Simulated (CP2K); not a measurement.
**NO2 (nitrogen dioxide) at U-revPBE-D3(BJ)/TZV2P-MOLOPT-PBE-GTH (core potential)**

Aim: the energy change on altering one bond length of NO2 (nitrogen dioxide) at U-revPBE-D3(BJ)/TZV2P-MOLOPT-PBE-GTH (core potential), from 2 runs. 

The calculation is run with CP2K 2026.2.

1 further run of the same task is left out (set aside as unsound or not needed).

**Measured values to compare with.**

From NIST CCCBDB, for the gas: dipole moment 0.32 D.

The runs below are set against these values where they give the same quantity.

### Step 1. The system as given

NO2: 3 atoms, total charge 0, spin state doublet. As SMILES, `[O]N=O`. The shape is that of a PBE0-D4/def2-TZVP optimisation.

Bond lengths: O1–N2 1.183 Å, N2–O3 1.183 Å. Angles: O1–N2–O3 134.8°.

### Step 2. A single-point energy at U-revPBE-D3(BJ)/TZV2P-MOLOPT-PBE-GTH (core potential)

The input, mol.inp:

```
&force_eval
 method Quickstep
 &dft
  basis_set_file_name BASIS_MOLOPT_UZH
  potential_file_name POTENTIAL_UZH
  charge 0
  multiplicity 2
  spin_polarized T
  &qs
   method GPW
   eps_default 1.0E-10
  &end qs
  &mgrid
   cutoff 400
   rel_cutoff 50
   ngrids 4
  &end mgrid
  &poisson
   periodic NONE
   poisson_solver MULTIPOLE
  &end poisson
  &scf
   scf_guess ATOMIC
   eps_scf 1.0E-06
   max_scf 30
   &ot ON
    minimizer DIIS
    preconditioner FULL_ALL
   &end ot
   &outer_scf
    eps_scf 1.0E-06
    max_scf 10
   &end outer_scf
  &end scf
  &xc
   &xc_functional
    &pbe
     parametrization REVPBE
    &end pbe
   &end xc_functional
   &vdw_potential
    potential_type PAIR_POTENTIAL
    &pair_potential
     type DFTD3(BJ)
     parameter_file_name dftd3.dat
     reference_functional revPBE
     r_cutoff 15
    &end pair_potential
   &end vdw_potential
  &end xc
  &print
   &moments
    periodic F
    reference COM
    max_moment 1
   &end moments
   &mo_cubes
    nlumo 3
    nhomo -1
    write_cube F
   &end mo_cubes
   &hirshfeld OFF
   &end hirshfeld
  &end print
 &end dft
 &subsys
  &cell
   abc [angstrom] 7.5 9.2 7.3
   periodic NONE
  &end cell
  &coord
   O      0.209760    -1.082190     0.000620
   N     -0.265470    -0.009110    -0.145890
   O      0.055690     1.091300     0.145270
  &end coord
  &topology
   &center_coordinates
   &end center_coordinates
  &end topology
  &kind O
   basis_set TZV2P-MOLOPT-PBE-GTH-q6
   potential GTH-PBE-q6
  &end kind
  &kind N
   basis_set TZV2P-MOLOPT-PBE-GTH-q5
   potential GTH-PBE-q5
  &end kind
 &end subsys
&end force_eval
&global
 project mol
 run_type ENERGY
 print_level MEDIUM
&end global
```

Command:

```console
$ OMP_NUM_THREADS=1 cp2k.psmp -i mol.inp -o mol.out
```

The program printed:

```text
CP2K| version string:                                       CP2K version 2026.2
[...]
 GLOBAL| Method name                                                        CP2K
[...]
 GLOBAL| Run type                                                         ENERGY
[...]
 DFT| Spin unrestricted (spin-polarized) Kohn-Sham calculation               UKS
 DFT| Multiplicity                                                             2
[...]
 DFT| Charge                                                                   0
[...]
 FUNCTIONAL| PBE:
[...]
 QS| Method:                                                                 GPW
[...]
 QS| Density cutoff [a.u.]:                                                200.0
[...]
 QS| Relative density cutoff [a.u.]:                                        25.0
[...]
                             - Atoms:                                          3
[...]
                             - Spherical basis functions:                     87
[...]
 Number of electrons:                                                          9
[...]
     1 OT DIIS     0.15E+00    1.0     0.12448458       -40.1757520934 -4.02E+01
[...]
     7 OT DIIS     0.15E+00    1.1     0.00000030       -41.9301562442 -4.91E-10
  *** SCF run converged in     7 steps ***
[...]
  Overlap energy of the core charge distribution:               0.00000006507101
  Self energy of the core charge distribution:               -107.93084652382552
  Core Hamiltonian energy:                                     30.90994575439137
  Hartree energy:                                              44.56481283728019
  Exchange-correlation energy:                                 -9.47157901019806
  Dispersion energy:                                           -0.00248936696874
  Total energy:                                               -41.93015624424976
[...]
                     Mulliken Population Analysis
 #  Atom  Element  Kind  Atomic population (alpha,beta) Net charge  Spin moment
       1     O        1         3.314932     3.084756    -0.399688     0.230176
       2     N        2         2.370137     1.830529     0.799333     0.539608
       3     O        1         3.314931     3.084715    -0.399646     0.230216
 # Total charge and spin        9.000000     8.000000     0.000000     1.000000
[...]
  Dipole moment [Debye]
    X= -0.2298275E+00 Y= -0.7983928E-02 Z= -0.1266550E+00  Total=      0.2625374
[...]
 WARNING : did not converge in ot_eigensolver
 number of iterations          299  exceeded maximum
 current gradient / target gradient   1.3358179407877389E-003  /    1.0000000000000001E-005
[...]
 WARNING : did not converge in ot_eigensolver
 number of iterations          299  exceeded maximum
 current gradient / target gradient   1.1928412469330116E-003  /    1.0000000000000001E-005
[...]
 HOMO - LUMO gap [eV] :    3.663460
 ENERGY| Total FORCE_EVAL ( QS ) energy [hartree]            -41.930156244249758
[...]
```

It took 44 s on 1 thread of Arm Neoverse V1, shared host; peak memory 0.62 GiB.

### Step 3. The distorted shape, same level

The input, gas.inp:

```
&GLOBAL
  PROJECT_NAME gas
  RUN_TYPE ENERGY
  PRINT_LEVEL MEDIUM
&END GLOBAL

&FORCE_EVAL
  METHOD Quickstep
  &DFT
    BASIS_SET_FILE_NAME BASIS_MOLOPT_UZH
    POTENTIAL_FILE_NAME POTENTIAL_UZH
    MULTIPLICITY 2
    UKS T
    # Quickstep
    &QS
      METHOD GPW
      EPS_DEFAULT 1.0E-10
    &END QS
    # real-space grids
    &MGRID
      CUTOFF 400
      REL_CUTOFF 50
      NGRIDS 4
    &END MGRID
    # no periodic images
    &POISSON
      PERIODIC NONE
      POISSON_SOLVER MULTIPOLE
    &END POISSON
    &SCF
      SCF_GUESS ATOMIC
      EPS_SCF 1.0E-06
      MAX_SCF 40
      &OT
        MINIMIZER CG
        PRECONDITIONER FULL_ALL
      &END OT
      &OUTER_SCF
        EPS_SCF 1.0E-06
        MAX_SCF 10
      &END OUTER_SCF
    &END SCF
    &XC
      &XC_FUNCTIONAL
        &PBE
          PARAMETRIZATION REVPBE
        &END PBE
      &END XC_FUNCTIONAL
      &VDW_POTENTIAL
        POTENTIAL_TYPE PAIR_POTENTIAL
        &PAIR_POTENTIAL
          TYPE DFTD3(BJ)
          PARAMETER_FILE_NAME dftd3.dat
          REFERENCE_FUNCTIONAL revPBE
          R_CUTOFF 15
        &END PAIR_POTENTIAL
      &END VDW_POTENTIAL
    &END XC
    &PRINT
      &MOMENTS
        PERIODIC F
        REFERENCE COM
        MAX_MOMENT 1
      &END MOMENTS
      &MO_CUBES
        NLUMO 3
        NHOMO -1
        WRITE_CUBE F
      &END MO_CUBES
      &HIRSHFELD OFF
      &END HIRSHFELD
    &END PRINT
  &END DFT
  &SUBSYS
    &CELL
      ABC 7.5 9.5 7.4
      PERIODIC NONE
    &END CELL
    &COORD
      UNIT bohr
      O      0.2143346    -2.6688281    -0.1638770
      N     -0.6837199    -0.6410008    -0.4407408
      O      0.1052388     2.0622581     0.2745205
    &END COORD
    &TOPOLOGY
      &CENTER_COORDINATES
      &END CENTER_COORDINATES
    &END TOPOLOGY
    &KIND O
      BASIS_SET TZV2P-MOLOPT-PBE-GTH-q6
      POTENTIAL GTH-PBE-q6
    &END KIND
    &KIND N
      BASIS_SET TZV2P-MOLOPT-PBE-GTH-q5
      POTENTIAL GTH-PBE-q5
    &END KIND
  &END SUBSYS
&END FORCE_EVAL
```

Command:

```console
$ OMP_NUM_THREADS=1 cp2k.psmp -i gas.inp -o gas.out
```

The program printed:

```text
CP2K| version string:                                       CP2K version 2026.2
[...]
 GLOBAL| Method name                                                        CP2K
[...]
 GLOBAL| Run type                                                         ENERGY
[...]
 DFT| Spin unrestricted (spin-polarized) Kohn-Sham calculation               UKS
 DFT| Multiplicity                                                             2
[...]
 DFT| Charge                                                                   0
[...]
 FUNCTIONAL| PBE:
[...]
 QS| Method:                                                                 GPW
[...]
 QS| Density cutoff [a.u.]:                                                200.0
[...]
 QS| Relative density cutoff [a.u.]:                                        25.0
[...]
                             - Atoms:                                          3
[...]
                             - Spherical basis functions:                     87
[...]
 Number of electrons:                                                          9
[...]
     1 OT CG       0.15E+00    1.0     0.11838076       -40.4245700959 -4.04E+01
[...]
     1 OT CG       0.15E+00    2.2     0.00000097       -41.8834651195 -1.90E-10
  *** SCF run converged in     1 steps ***
[...]
  Overlap energy of the core charge distribution:               0.00000003253794
  Self energy of the core charge distribution:               -107.93084652382552
  Core Hamiltonian energy:                                     30.16170278148275
  Hartree energy:                                              45.15173345597677
  Exchange-correlation energy:                                 -9.26364376212699
  Dispersion energy:                                           -0.00241110353998
  Total energy:                                               -41.88346511949502
[...]
                     Mulliken Population Analysis
 #  Atom  Element  Kind  Atomic population (alpha,beta) Net charge  Spin moment
       1     O        1         3.168945     3.051412    -0.220357     0.117532
       2     N        2         2.370469     2.099578     0.529952     0.270891
       3     O        1         3.460586     2.849009    -0.309595     0.611577
 # Total charge and spin        9.000000     8.000000     0.000000     1.000000
[...]
  Dipole moment [Debye]
    X= -0.4456407E-01 Y= -0.1214357E+01 Z= -0.1542716E+00  Total=      1.2249283
[...]
 WARNING : did not converge in ot_eigensolver
 number of iterations          299  exceeded maximum
 current gradient / target gradient   1.1372796803536523E-003  /    1.0000000000000001E-005
[...]
 WARNING : did not converge in ot_eigensolver
 number of iterations          299  exceeded maximum
 current gradient / target gradient   8.2195812906037547E-004  /    1.0000000000000001E-005
[...]
 HOMO - LUMO gap [eV] :    2.163145
 ENERGY| Total FORCE_EVAL ( QS ) energy [hartree]            -41.883465119495021
[...]
```

Run time: 73 s. Hardware: 1 thread of Arm Neoverse V1, shared host; peak memory 0.62 GiB.

### Step 4. Summary of results

At U-revPBE-D3(BJ)/TZV2P-MOLOPT-PBE-GTH (core potential):

| quantity | value |
| --- | --- |
| first shape: total energy | -41.93016 Eh |
| first shape: dipole moment | 0.26 D |
| first shape: HOMO energy (highest over α and β) | -6.30 eV |
| first shape: LUMO energy (lowest over α and β) | -4.65 eV |
| first shape: dispersion energy | -6.54 kJ/mol |
| first shape: ⟨S²⟩ | 0.752 |
| distorted shape: total energy | -41.88347 Eh |
| distorted shape: dipole moment | 1.22 D |
| distorted shape: HOMO energy (highest over α and β) | -7.52 eV |
| distorted shape: LUMO energy (lowest over α and β) | -5.61 eV |
| distorted shape: dispersion energy | -6.33 kJ/mol |
| distorted shape: ⟨S²⟩ | 0.759 |
| energy change with the N2–O3 bond stretched from 1.183 to 1.538 Å | 1.271 eV |

With the N2–O3 bond stretched from 1.183 to 1.538 Å the energy rises by 1.27 eV (29 kcal/mol). The first shape isn't relaxed at this level, so the change isn't measured from a minimum. The measured dipole moment is 0.32 D (NIST CCCBDB); the computed value is 0.06 D (18 %) too low.
